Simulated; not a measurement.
System: PbCl2 (Pnma, No. 62). Method: LDA (PAW).

Numerical settings: plane-wave cutoff 500 eV, 6×10×6 k mesh (along the axes of the cell as run), gaussian smearing 0.02 eV, scalar-relativistic PAW data made under PBE.

Cell (relaxed at this level):

Space group Pnma (No. 62); a = 7.406 Å, b = 4.411 Å, c = 8.898 Å, α = 90.00°, β = 90.00°, γ = 90.00°

```
atom  site  symmetry       x       y       z
----  ----  --------  ------  ------  ------
Pb      4c       .m.  0.2385  0.7500  0.3994
Cl      4c       .m.  0.4780  0.2500  0.1630
Cl      4c       .m.  0.1416  0.7500  0.0756
```

Question: Give the computed band gap.

Answer: 
* **band gap**: 3.58 eV (on the SCF k mesh)

Measured, for comparison: band gap 4.86 eV (temperature not stated, not corrected to a static lattice; as tabulated in Jishi et al. (2016), arXiv:1606.03425).

Note: the volume lies 7 % below that of the published cell.

Spin–orbit coupling is not included; with these elements it can move the gap by several tenths of an eV or more.

The computed numbers hold no vibrational or temperature effects.

It cost roughly 12 core-minutes of CPU time.
